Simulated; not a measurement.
CeO2 (fluorite, Fm-3m) is relaxed with the unnamed program at the PBE level (PAW). What lattice parameters of the conventional cell result?

a = 5.464 Å.

Is it a metal or does it have a gap at this level?

A gap of 1.89 eV, indirect.

Measured, for comparison: a (Å) 5.391 [0 K or low temperature; 0 K; as given in arXiv:2411.06536] against 5.464. The calculation is for a static lattice.

Symmetry was held in the PBE relaxation. The workflow began spin-polarised and lost its moments. The 4f shell is in the valence. No Hubbard U is applied. Scalar-relativistic: spin–orbit coupling is off unless named, which matters more the heavier the elements.

Potentials: the later of the program's two PAW sets.
